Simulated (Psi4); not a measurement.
# PBE0/6-311+G(d,p) run of C2H5Cl (chloroethane)

What is the vertical singlet–triplet gap of C2H5Cl (chloroethane) at PBE0/6-311+G**? Input form: a Python script.

The results are computed with Psi4 1.11.

3 further runs of the same task are left out: 3 set aside as unsound or not needed.

**The experiment to reproduce.**

From NIST CCCBDB, for the gas: dipole moment 2.05 D.

The results are compared with them further down.

## 1. The molecule

C2H5Cl: 8 atoms, total charge 0, spin state singlet. As SMILES, `CCCl`. The shape is that of a PBE0-D4/def2-TZVP optimisation.

Bond lengths: C1–C2 1.507 Å, C2–Cl3 1.788 Å, C1–H4 1.094 Å, C1–H5 1.091 Å, C1–H6 1.091 Å, C2–H7 1.089 Å, C2–H8 1.089 Å. Some angles: C1–C2–Cl3 111.4°, C1–C2–H7 111.9°, C1–C2–H8 111.9°, Cl3–C2–H7 106.3°, Cl3–C2–H8 106.3°, C2–C1–H4 109.6°, C2–C1–H5 111.0°, C2–C1–H6 111.0°, H7–C2–H8 108.7°, H4–C1–H5 108.4°.

## 2. Energy and forces at PBE0/6-311+G(d,p)

c2h5cl.xyz reads:

```xyz
8
C2H5Cl
C     -0.443010     0.585800    -0.310980
C      0.277050    -0.619150     0.237130
Cl     1.866810    -0.174460     0.923480
H     -1.409310     0.279580    -0.722170
H      0.135050     1.058950    -1.106120
H     -0.620590     1.325030     0.471490
H      0.475020    -1.361020    -0.535740
H     -0.281020    -1.094720     1.042920
```

job.py reads:

```python
import psi4

psi4.set_memory('1600 MB')
psi4.set_num_threads(1)
psi4.core.set_output_file('c2h5cl.out', False)

with open('c2h5cl.xyz') as f:
    atoms = ''.join(f.readlines()[2:])
geom = psi4.geometry('0 1\n' + atoms + 'symmetry c1\nno_reorient\nno_com')

options = {'basis': '6-311+G**', 'puream': True, 'e_convergence': 1e-09, 'd_convergence': 1e-08, 'scf_type': 'pk', 'dft_radial_points': 99, 'dft_spherical_points': 590}
psi4.set_options(options)

energy_value, wavefunction = psi4.gradient('pbe0', return_wfn=True)
psi4.oeprop(wavefunction, 'MAYER_INDICES', 'MULLIKEN_CHARGES', 'QUADRUPOLE')
print('gradient / Eh bohr^-1')
print(energy_value.np.round(6))
print(f'energy = {wavefunction.energy():.10f} Eh')
```

Started as:

```sh
$ python job.py
```

c2h5cl.out, shortened:

```text
[...]
  Running in c1 symmetry.
[...]
  Nuclear repulsion =  103.174907637560707
[...]
  Multiplicity = 1
[...]
  Nalpha       = 17
  Nbeta        = 17
[...]
    Number of basis functions: 104
[...]
   @RKS iter   1:  -538.91576356062330   -1.25981e-01   7.34328e-03 DIIS/ADIIS
[...]
   @RKS iter  11:  -539.20680510468685    4.54747e-13   2.33095e-09 DIIS
[...]
    Orbital Energies [Eh]
    ---------------------
    Doubly Occupied:
       1A   -101.713652     2A    -10.284125     3A    -10.227203
       4A     -9.523619     5A     -7.260334     6A     -7.250858
       7A     -7.250788     8A     -0.886019     9A     -0.768548
      10A     -0.641504    11A     -0.495452    12A     -0.471296
      13A     -0.428855    14A     -0.391109    15A     -0.386669
      16A     -0.309815    17A     -0.307663
[...]
  @RKS Final Energy:  -539.20680510468685
   => Energetics <=
    Nuclear Repulsion Energy =            103.1749076375607075
    One-Electron Energy =                -945.7306083430357830
    Two-Electron Energy =                 334.1475138718685685
    DFT Exchange-Correlation Energy =     -30.7986182710804073
    Empirical Dispersion Energy =           0.0000000000000000
    VV10 Nonlocal Energy =                  0.0000000000000000
    Total Energy =                       -539.2068051046868504
[...]
  -Total Gradient:
     Atom            X                  Y                   Z
    ------   -----------------  -----------------  -----------------
       1        0.000372651939    -0.000347766352     0.000242200262
       2        0.002202845838     0.001516721267     0.000794175106
       3       -0.003852700366    -0.000805893254    -0.001709087173
       4        0.000644609179     0.000122399774     0.000287782693
       5       -0.000218790780    -0.000449195599     0.000706993589
       6        0.000341785566    -0.000649678419    -0.000467100813
       7        0.000052518831     0.000378103261     0.000495717780
       8        0.000457828204     0.000233139919    -0.000349957348
[...]
 Multipole Moments:
 ------------------------------------------------------------------------------------
     Multipole            Electronic (a.u.)      Nuclear  (a.u.)        Total (a.u.)
 ------------------------------------------------------------------------------------
 L = 1.  Multiply by 2.5417464519 to convert [e a0] to [Debye]
 Dipole X            :        -55.6545270           54.8760593           -0.7784677
 Dipole Y            :          5.4450195           -5.5899989           -0.1449794
 Dipole Z            :        -27.5725934           27.2242260           -0.3483674
 Magnitude           :                                                    0.8650958
 L = 2.  Multiply by 1.3450342976 to convert [e a0^2] to [Debye ang]
 Quadrupole XX       :       -249.3140525          227.0371656          -22.2768869
 Quadrupole XY       :         34.3698925          -34.0504767            0.3194158
[...]
  Mulliken Charges: (a.u.)
   Center  Symbol    Alpha    Beta     Spin     Total
       1     C     3.27580  3.27580  0.00000 -0.55159
       2     C     3.26358  3.26358  0.00000 -0.52715
       3    CL     8.44608  8.44608  0.00000  0.10785
       4     H     0.41710  0.41710  0.00000  0.16579
       5     H     0.40879  0.40879  0.00000  0.18241
       6     H     0.40879  0.40879  0.00000  0.18242
       7     H     0.38993  0.38993  0.00000  0.22014
       8     H     0.38993  0.38993  0.00000  0.22014
   Total alpha = 17.00000, Total beta = 17.00000, Total charge = -0.00000
[...]
```

On the terminal:

```text
gradient / Eh bohr^-1
[[ 3.730e-04 -3.480e-04  2.420e-04]
 [ 2.203e-03  1.517e-03  7.940e-04]
 [-3.853e-03 -8.060e-04 -1.709e-03]
 [ 6.450e-04  1.220e-04  2.880e-04]
 [-2.190e-04 -4.490e-04  7.070e-04]
 [ 3.420e-04 -6.500e-04 -4.670e-04]
 [ 5.300e-05  3.780e-04  4.960e-04]
 [ 4.580e-04  2.330e-04 -3.500e-04]]
energy = -539.2068051047 Eh
```

Wall time 18 s (1 thread of Intel Xeon 6975P-C (Granite Rapids), shared host); peak memory 0.69 GiB.

## 3. The triplet

c2h5cl.py reads:

```python
import psi4

psi4.set_memory(1600000000)
psi4.set_num_threads(1)
psi4.set_output_file('c2h5cl.out', False)

geom = psi4.geometry("""
0 3
C     -0.443010     0.585800    -0.310980
C      0.277050    -0.619150     0.237130
Cl     1.866810    -0.174460     0.923480
H     -1.409310     0.279580    -0.722170
H      0.135050     1.058950    -1.106120
H     -0.620590     1.325030     0.471490
H      0.475020    -1.361020    -0.535740
H     -0.281020    -1.094720     1.042920
symmetry c1
no_reorient
no_com
""")

options = {'basis': '6-311+G**', 'reference': 'uks', 'puream': True, 'e_convergence': 1e-09, 'd_convergence': 1e-08, 'scf_type': 'pk', 'dft_radial_points': 99, 'dft_spherical_points': 590, 'maxiter': 100}
psi4.set_options(options)

result, w = psi4.gradient("PBE0", return_wfn=True)
psi4.oeprop(w, "MAYER_INDICES", "DIPOLE", "QUADRUPOLE")
print('gradient / Eh bohr^-1')
print(result.np.round(6))
print(f'energy = {w.energy():.10f} Eh')
for k, v in sorted(psi4.core.scalar_variables().items()):
    print(f'{k:45s} {v:18.10f}')
```

Started as:

```sh
$ python c2h5cl.py
```

c2h5cl.out, shortened:

```text
[...]
  Running in c1 symmetry.
[...]
  Nuclear repulsion =  103.174907637560707
[...]
  Multiplicity = 3
[...]
  Nalpha       = 18
  Nbeta        = 16
[...]
    Number of basis functions: 104
[...]
   @UKS iter   1:  -538.54527015203462    2.44512e-01   8.60411e-03 ADIIS/DIIS
[...]
   @UKS iter  15:  -538.95743270841672   -2.47837e-11   6.73952e-09 DIIS
[...]
   @S^2 Observed:                2.004030261E+00
[...]
    Orbital Energies [Eh]
    ---------------------
    Alpha Occupied:
       1A   -101.801825     2A    -10.239435     3A    -10.220261
       4A     -9.607382     5A     -7.351119     6A     -7.337701
       7A     -7.330232     8A     -0.946102     9A     -0.785991
      10A     -0.654781    11A     -0.514454    12A     -0.495165
      13A     -0.442561    14A     -0.425408    15A     -0.397105
      16A     -0.375177    17A     -0.359741    18A     -0.077306
    Alpha Virtual:
      19A      0.004410    20A      0.031513    21A      0.037530
      22A      0.038613    23A      0.070121    24A      0.077607
      25A      0.081171    26A      0.086487    27A      0.086566
[...]
  @UKS Final Energy:  -538.95743270841672
   => Energetics <=
    Nuclear Repulsion Energy =            103.1749076375607075
    One-Electron Energy =                -944.4956171733703059
    Two-Electron Energy =                 333.1383358081479287
    DFT Exchange-Correlation Energy =     -30.7750589807550732
    Empirical Dispersion Energy =           0.0000000000000000
    VV10 Nonlocal Energy =                  0.0000000000000000
    Total Energy =                       -538.9574327084167180
[...]
  -Total Gradient:
     Atom            X                  Y                   Z
    ------   -----------------  -----------------  -----------------
       1        0.007983268609     0.009231286178     0.002271167054
       2        0.107541030007     0.004108340503     0.050806431119
       3       -0.115735166654    -0.028889786595    -0.050554362635
       4        0.000418742738    -0.006155420972     0.001238493030
       5       -0.001730092826    -0.002000326368     0.002349515020
       6        0.000433890316    -0.002764666116    -0.002170689142
       7       -0.001643526450     0.014006271446     0.002598812320
       8        0.002732167484     0.012462212715    -0.006538864655
[...]
```

On the terminal:

```text
gradient / Eh bohr^-1
[[ 0.007983  0.009231  0.002271]
 [ 0.107541  0.004108  0.050806]
 [-0.115735 -0.02889  -0.050554]
 [ 0.000419 -0.006155  0.001238]
 [-0.00173  -0.002     0.00235 ]
 [ 0.000434 -0.002765 -0.002171]
 [-0.001644  0.014006  0.002599]
 [ 0.002732  0.012462 -0.006539]]
energy = -538.9574327084 Eh
CURRENT ENERGY                                   -538.9574327084
CURRENT REFERENCE ENERGY                         -538.9574327084
DD SOLVATION ENERGY                                 0.0000000000
DFT FUNCTIONAL TOTAL ENERGY                      -538.9574327084
DFT TOTAL ENERGY                                 -538.9574327084
DFT VV10 ENERGY                                     0.0000000000
DFT XC ENERGY                                     -30.7750589808
GRID ELECTRONS ALPHA                               17.9999996137
GRID ELECTRONS BETA                                15.9999994810
GRID ELECTRONS TOTAL                               33.9999990947
NUCLEAR REPULSION ENERGY                          103.1749076376
ONE-ELECTRON ENERGY                              -944.4956171734
PCM POLARIZATION ENERGY                             0.0000000000
PE ENERGY                                           0.0000000000
SCF ITERATION ENERGY                             -538.9574327084
SCF ITERATIONS                                     15.0000000000
SCF TOTAL ENERGY                                 -538.9574327084
TWO-ELECTRON ENERGY                               333.1383358081
XC GRID RADIAL POINTS                              99.0000000000
XC GRID SPHERICAL POINTS                          590.0000000000
XC GRID TOTAL POINTS                           445453.0000000000
```

Run time: 30 s. Hardware: 1 thread of Intel Xeon 6975P-C (Granite Rapids), shared host; peak memory 0.69 GiB.

## 4. What came out

At PBE0/6-311+G**:

| quantity | value |
| --- | --- |
| singlet: total energy | -539.20681 Eh |
| singlet: dipole moment | 2.20 D |
| singlet: HOMO energy | -8.37 eV |
| singlet: LUMO energy | 0.26 eV |
| singlet: HOMO–LUMO gap | 8.63 eV |
| singlet: largest force on an atom | 0.221 eV/Å |
| triplet: total energy | -538.95743 Eh |
| triplet: dipole moment | 0.91 D |
| triplet: HOMO energy (highest over α and β) | -2.10 eV |
| triplet: ⟨S²⟩ | 2.004 |
| triplet: largest force on an atom | 6.662 eV/Å |
| vertical energy of the triplet above the singlet | 6.786 eV |

**Reading.** At this shape the triplet lies 6.79 eV (655 kJ/mol) above the singlet. At PBE0/6-311+G**: Experiment gives 2.05 D for the dipole moment (NIST CCCBDB), so the computed value is 0.15 D (7 %) too high.
